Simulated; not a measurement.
# B₂PH (singlet): one geometry, many settings

What do other methods and options give for B₂PH (singlet) at this geometry, and how long do they take?

Method: the settings change from run to run; program: unnamed code, Gaussian basis.

19 further runs of the same task are left out: 1 for a known fault of the program, 6 that didn't finish, 12 set aside as unsound or not needed. Runs told in other sessions of the task aren't counted.

### Step 1. What is computed

The geometry is a PBE0/def2-TZVP stationary point (not a proven minimum) of the parent state, kept for this charge and spin.

4 atoms, charge 0, spin multiplicity 1.

Atoms are counted from 1 here; the program's logs count them from 0.

Bond lengths: B1–B2 1.551 Å, B1–H4 1.177 Å, B2–P3 1.763 Å. Angles: B2–B1–H4 180.0°, B1–B2–P3 180.0°.

### Step 2. MP2 on UHF/def2-SVP

The input, in.yaml:

```yaml
crystal:
  periodic: [false, false, false]
  atoms:
    - {symbol: B, position_ang: [0.000000, 0.000000, 0.922225]}
    - {symbol: B, position_ang: [0.000000, 0.000000, -0.629175]}
    - {symbol: P, position_ang: [0.000000, 0.000000, -2.392075]}
    - {symbol: H, position_ang: [0.000000, 0.000000, 2.099025]}
basis:
  gaussian: {orbitals: def2-SVP}
magnetization: {spin_polarized: true, initial_magnetization: 0}
correlation: {method: mp2, electrons: outside_noble_gas}
scf: {lower_state_search: off}
output: {forces: true}
```

On the command line:

```bash
> dft run in.yaml --threads 1 --pin off --events-out ev --progress --plain --max-ram 2393MiB
```

The log of the run (excerpt; [...] marks lines left out):

```text
Functional definition: HF
  name "HF"
  cite "Fock, Z. Phys. 61, 126 (1930) doi:10.1007/BF01340294"
  parent pbe
[...]
501 factors; integrals over basis functions are off by at most 1.2e-3 eV
[...]
mean field -10624.47053516 eV, -390.4420906422 hartree, gradient 5.9e-6 eV, S^2 1.451077; 4 other end points of the search recorded, 0 dependent functions left out
7 core orbitals not correlated: weight in the atoms' cores, before any rotation towards them, 1.000 or more for the frozen orbitals, at most 0.000 for the correlated occupied ones
reference -10624.47053516 eV, -390.4420906422 hartree; 6, 6 occupied and 38, 38 virtual orbitals, 501 factors
second order -5.65161394 eV of doubles, -0.00000000 eV of singles
[...]
Total energy: -10630.12214910 eV, -390.6497836237 hartree
Atom 0 at     0.000000     0.000000     0.922225 Å, force     0.000000     0.000000    -0.450050 eV/Å
Atom 1 at     0.000000     0.000000    -0.629175 Å, force    -0.000000    -0.000000    -0.614000 eV/Å
Atom 2 at     0.000000     0.000000    -2.392075 Å, force    -0.000000    -0.000000     0.756594 eV/Å
Atom 3 at     0.000000     0.000000     2.099025 Å, force    -0.000000    -0.000000     0.307457 eV/Å
Dipole moment:     0.000000    -0.000000     0.361471 e Å
Checks for a lower state left out: starts, cluster_reference, orbital_swaps, neighbouring_geometries, increment
```

It took 0.99 s on 1 thread of INTEL XEON PLATINUM 8581C at 2.30GHz, shared host.

From the report: ⟨S²⟩ of the determinant 1.451 (pure singlet: 0.00). The determinant of MP2 (⟨S²⟩ 1.45) is far from a pure spin state, so its energy mixes those of several spin states; that is harmless only where they are near-degenerate.

### Step 3. BCCD on RHF/cc-pVDZ

The input, in.yaml:

```yaml
crystal:
  periodic: [false, false, false]
  atoms:
    - {symbol: B, position_ang: [0.000000, 0.000000, 0.922225]}
    - {symbol: B, position_ang: [0.000000, 0.000000, -0.629175]}
    - {symbol: P, position_ang: [0.000000, 0.000000, -2.392075]}
    - {symbol: H, position_ang: [0.000000, 0.000000, 2.099025]}
basis:
  gaussian: {orbitals: cc-pVDZ, fitting: {mean_field: def2-universal-jkfit}}
magnetization: {spin_polarized: false}
correlation: {method: bccd, electrons: outside_noble_gas}
```

The command is unchanged.

The log of the run (excerpt; [...] marks lines left out):

```text
Functional definition: HF
  name "HF"
  cite "Fock, Z. Phys. 61, 126 (1930) doi:10.1007/BF01340294"
  parent pbe
[...]
296 factors; integrals over basis functions are off by at most 2.2e-1 eV
[...]
mean field -10627.35282445 eV, -390.5480128202 hartree, gradient 1.0e-6 eV, S^2 0.000000; 2 other end points of the search recorded, 0 dependent functions left out; unrestricted orbitals would lower it
[...]
unrestricted determinant -10628.65282453 eV, -390.5957869419 hartree, S^2 1.4544
7 core orbitals not correlated: weight in the atoms' cores, before any rotation towards them, 1.000 or more for the frozen orbitals, at most 0.000 for the correlated occupied ones
reference -10627.35282445 eV, -390.5480128202 hartree; 6, 6 occupied and 38, 38 virtual orbitals, 296 factors
second order -7.97283584 eV of doubles, -0.00000000 eV of singles
cycle   1  -7.65475971 eV  change    3.2e-1 eV  update   1.9e-1
[...]
cycle  12  -8.33710062 eV  change   -8.1e-6 eV  update   4.2e-6
WARN: the results are in doubt because among natural orbitals full CI differs from the method by -0.244 eV
Total energy: -10635.68992507 eV, -390.8543956169 hartree
In doubt: among natural orbitals full CI differs from the method by -0.244 eV
```

Run time: 2 s. Hardware: 1 thread of INTEL XEON PLATINUM 8581C at 2.30GHz, shared host.

From the report: correlation -8.3371 eV; largest double amplitude 0.16. The program marks this result as in doubt; its last lines say why.

### Step 4. CISD/cc-pVDZ

Edit in.yaml of step 3 so:

```diff
@@ -8,4 +8,5 @@
 basis:
-  gaussian: {orbitals: cc-pVDZ, fitting: {mean_field: def2-universal-jkfit}}
-magnetization: {spin_polarized: false}
-correlation: {method: bccd, electrons: outside_noble_gas}
+  gaussian: {orbitals: cc-pVDZ}
+correlation: {active_space: {ras: {orbitals: [6, 0, 38], electrons: 12, max_holes: 2, max_particles: 2}, fixed_orbitals: true}}
+scf: {lower_state_search: full}
+output: {forces: true}
```

Same command.

The log of the run (excerpt; [...] marks lines left out):

```text
Functional definition: HF
  name "HF"
  cite "Fock, Z. Phys. 61, 126 (1930) doi:10.1007/BF01340294"
  parent pbe
[...]
500 factors; integrals over basis functions are off by at most 1.3e-3 eV
[...]
mean field -10627.35344880 eV, -390.5480357644 hartree, gradient 1.9e-6 eV, S^2 0.000000; 2 other end points of the search recorded, 0 dependent functions left out
reference -10627.35344880 eV, -390.5480357644 hartree; 13, 13 occupied and 38, 38 virtual orbitals, 500 factors
state -10634.73188746 eV, -390.8191883841 hartree
[...]
Total energy: -10634.73188746 eV, -390.8191883841 hartree
Atom 0 at     0.000000     0.000000     0.922225 Å, force     0.000000     0.000000    -0.361540 eV/Å
Atom 1 at     0.000000     0.000000    -0.629175 Å, force    -0.000000    -0.000000    -2.294117 eV/Å
Atom 2 at     0.000000     0.000000    -2.392075 Å, force     0.000000    -0.000000     2.403842 eV/Å
Atom 3 at     0.000000     0.000000     2.099025 Å, force     0.000000     0.000000     0.251815 eV/Å
Dipole moment:    -0.000000     0.000000     0.564724 e Å
```

It took 2.3 s on 1 thread of INTEL XEON PLATINUM 8581C at 2.30GHz, shared host.

From the report: 20,417 determinants.

### Step 5. CCSD(T) on RHF/cc-pVDZ

The input, in.yaml:

```yaml
crystal:
  periodic: [false, false, false]
  atoms:
    - {symbol: B, position_ang: [0.000000, 0.000000, 0.922225]}
    - {symbol: B, position_ang: [0.000000, 0.000000, -0.629175]}
    - {symbol: P, position_ang: [0.000000, 0.000000, -2.392075]}
    - {symbol: H, position_ang: [0.000000, 0.000000, 2.099025]}
basis:
  gaussian: {orbitals: cc-pVDZ, fitting: {mean_field: def2-universal-jkfit}}
magnetization: {spin_polarized: false}
hamiltonian: {pseudopotentials: {relativity: none}}
correlation: {method: ccsd_t, electrons: all}
scf: {omitted_lower_state_checks: [cluster_reference]}
output: {forces: true}
```

Same command.

The log of the run (excerpt; [...] marks lines left out):

```text
Functional definition: HF
  name "HF"
  cite "Fock, Z. Phys. 61, 126 (1930) doi:10.1007/BF01340294"
  parent pbe
[...]
296 factors; integrals over basis functions are off by at most 2.2e-1 eV
[...]
mean field -10627.35282445 eV, -390.5480128202 hartree, gradient 1.0e-6 eV, S^2 0.000000; 2 other end points of the search recorded, 0 dependent functions left out; unrestricted orbitals would lower it
reference -10627.35282445 eV, -390.5480128202 hartree; 13, 13 occupied and 38, 38 virtual orbitals, 296 factors
second order -8.26752153 eV of doubles, -0.00000000 eV of singles
cycle   1  -7.98251688 eV  change    2.9e-1 eV  update   1.9e-1
[...]
cycle  16  -8.65396766 eV  change    1.1e-7 eV  update   7.5e-8
perturbative correction -0.71657816 eV, -0.0263337617 hartree
[...]
Total energy: -10636.72337027 eV, -390.8923740275 hartree
Atom 0 at     0.000000     0.000000     0.922225 Å, force     0.000000     0.000000    -0.426242 eV/Å
Atom 1 at     0.000000     0.000000    -0.629175 Å, force    -0.000000    -0.000000    -0.985513 eV/Å
Atom 2 at     0.000000     0.000000    -2.392075 Å, force     0.000000    -0.000000     0.986308 eV/Å
Atom 3 at     0.000000     0.000000     2.099025 Å, force     0.000000     0.000000     0.425447 eV/Å
Dipole moment:    -0.000000     0.000000     0.385399 e Å
Checks for a lower state left out: cluster_reference
```

It took 4.8 s on 1 thread of INTEL XEON PLATINUM 8581C at 2.30GHz, shared host.

From the report: correlation -9.3705 eV; T1 0.023; largest double amplitude 0.16.

### Step 6. HF/def2-SVPD

The input, in.yaml:

```yaml
crystal:
  periodic: [false, false, false]
  atoms:
    - {symbol: B, position_ang: [0.000000, 0.000000, 0.922225]}
    - {symbol: B, position_ang: [0.000000, 0.000000, -0.629175]}
    - {symbol: P, position_ang: [0.000000, 0.000000, -2.392075]}
    - {symbol: H, position_ang: [0.000000, 0.000000, 2.099025]}
basis:
  gaussian: {orbitals: def2-SVPD}
magnetization: {spin_polarized: false}
hamiltonian: {xc: hf}
output: {forces: true, orbitals: {seedname: orbitals}}
```

Launched as before.

The log of the run (excerpt; [...] marks lines left out):

```text
Functional definition: HF
  name "HF"
  cite "Fock, Z. Phys. 61, 126 (1930) doi:10.1007/BF01340294"
  parent pbe
[...]
694 factors; integrals over basis functions are off by at most 1.2e-3 eV
[...]
mean field -10623.23293432 eV, -390.3966096504 hartree, gradient 3.4e-6 eV, S^2 0.000000; 0 other end points of the search recorded, 0 dependent functions left out
[...]
reference -10623.23293432 eV, -390.3966096504 hartree; 13, 13 occupied and 59, 59 virtual orbitals, 694 factors
Total energy: -10623.23293432 eV, -390.3966096504 hartree
Atom 0 at     0.000000     0.000000     0.922225 Å, force     0.000000    -0.000000     0.148464 eV/Å
Atom 1 at     0.000000     0.000000    -0.629175 Å, force    -0.000000     0.000000    -4.128977 eV/Å
Atom 2 at     0.000000     0.000000    -2.392075 Å, force    -0.000000    -0.000000     3.936821 eV/Å
Atom 3 at     0.000000     0.000000     2.099025 Å, force     0.000000     0.000000     0.043691 eV/Å
Dipole moment:     0.000000     0.000000     0.781810 e Å
```

Run time: 0.69 s. Hardware: 1 thread of INTEL XEON PLATINUM 8581C at 2.30GHz, shared host.

### Step 7. CCSD(T) on UHF/cc-pVDZ

Edit in.yaml of step 6 so:

```diff
@@ -8,5 +8,5 @@
 basis:
-  gaussian: {orbitals: def2-SVPD}
-magnetization: {spin_polarized: false}
-hamiltonian: {xc: hf}
-output: {forces: true, orbitals: {seedname: orbitals}}
+  gaussian: {orbitals: cc-pVDZ}
+magnetization: {spin_polarized: true, initial_magnetization: 0}
+correlation: {method: ccsd_t, electrons: valence}
+accuracy: high
```

The command is unchanged.

The log of the run (excerpt; [...] marks lines left out):

```text
Functional definition: HF
  name "HF"
  cite "Fock, Z. Phys. 61, 126 (1930) doi:10.1007/BF01340294"
  parent pbe
[...]
1002 factors; integrals over basis functions are off by at most 3.4e-9 eV
[...]
mean field -10628.65363668 eV, -390.5958167880 hartree, gradient 2.9e-8 eV, S^2 1.454458; 25 other end points of the search recorded, 0 dependent functions left out
determinant -10628.65363668 eV, -390.5958167880 hartree, with singles and doubles -10635.73447401 eV, -390.8560327601 hartree
determinant -10628.06866379 eV, -390.5743194307 hartree, with singles and doubles -10635.67814593 eV, -390.8539627414 hartree
determinant -10627.25333117 eV, -390.5443565095 hartree, with singles and doubles -10634.21646782 eV, -390.8002470617 hartree
determinant -10626.39936206 eV, -390.5129737235 hartree, with singles and doubles -10632.80354845 eV, -390.7483232325 hartree
[...]
determinant -10627.35346125 eV, -390.5480362219 hartree, with singles and doubles -10635.74258036 eV, -390.8563306631 hartree
determinant -10627.35346125 eV, -390.5480362219 hartree, with singles and doubles -10635.74198764 eV, -390.8563088810 hartree
7 core orbitals not correlated: weight in the atoms' cores, before any rotation towards them, 1.000 or more for the frozen orbitals, at most 0.000 for the correlated occupied ones
reference -10628.65363668 eV, -390.5958167880 hartree; 6, 6 occupied and 38, 38 virtual orbitals, 1002 factors
second order -5.67499524 eV of doubles, -0.00000000 eV of singles
cycle   1  -7.12693284 eV  change    1.3e-6 eV  update   2.6e-6
[...]
cycle  19  -7.12692955 eV  change  -2.1e-11 eV  update  9.9e-10
perturbative correction -0.44692012 eV, -0.0164240113 hartree
WARN: the results are in doubt because among natural orbitals full CI differs from the method by -0.117 eV
Total energy: -10636.22748635 eV, -390.8741506293 hartree
In doubt: among natural orbitals full CI differs from the method by -0.117 eV
```

It took 21 s on 1 thread of INTEL XEON PLATINUM 8581C at 2.30GHz, shared host.

From the report: ⟨S²⟩ of the determinant 1.454 (pure singlet: 0.00); correlation -7.5738 eV; T1 0.085; largest double amplitude 0.13. The determinant of CCSD(T) (⟨S²⟩ 1.45) is far from a pure spin state, so its energy mixes those of several spin states; high orders of coupled cluster remove much of that, low ones don't. The program marks this result as in doubt; its last lines say why.

### Step 8. The runs in one table

 † marks a result that the program doubts.

```
                   level         correlated  functions  energy (eV)    time
     MP2 on UHF/def2-SVP  outside noble gas         51  -10630.1221  0.99 s
   BCCD on RHF/cc-pVDZ †  outside noble gas         51  -10635.6899     2 s
            CISD/cc-pVDZ  outside noble gas         51  -10634.7319   2.3 s
  CCSD(T) on RHF/cc-pVDZ                all         51  -10636.7234   4.8 s
            HF/def2-SVPD                            72  -10623.2329  0.69 s
CCSD(T) on UHF/cc-pVDZ †            valence         51  -10636.2275    21 s
```

### Step 9. What came out

| quantity | value |
| --- | --- |
| runs | 6 |
| quickest | HF/def2-SVPD, 0.69 s |
| slowest | CCSD(T) on UHF/cc-pVDZ †, 21 s |

In words: Total energies in different bases, with other cores or another treatment of relativity can't be set against each other. CCSD(T) on UHF/cc-pVDZ † took 30 times as long as HF/def2-SVPD; the jobs differ in more than the method.

Hardware for the timed runs behind this: one thread of Intel Xeon Platinum 8581C. The machines were shared with other jobs. The program was a development build.
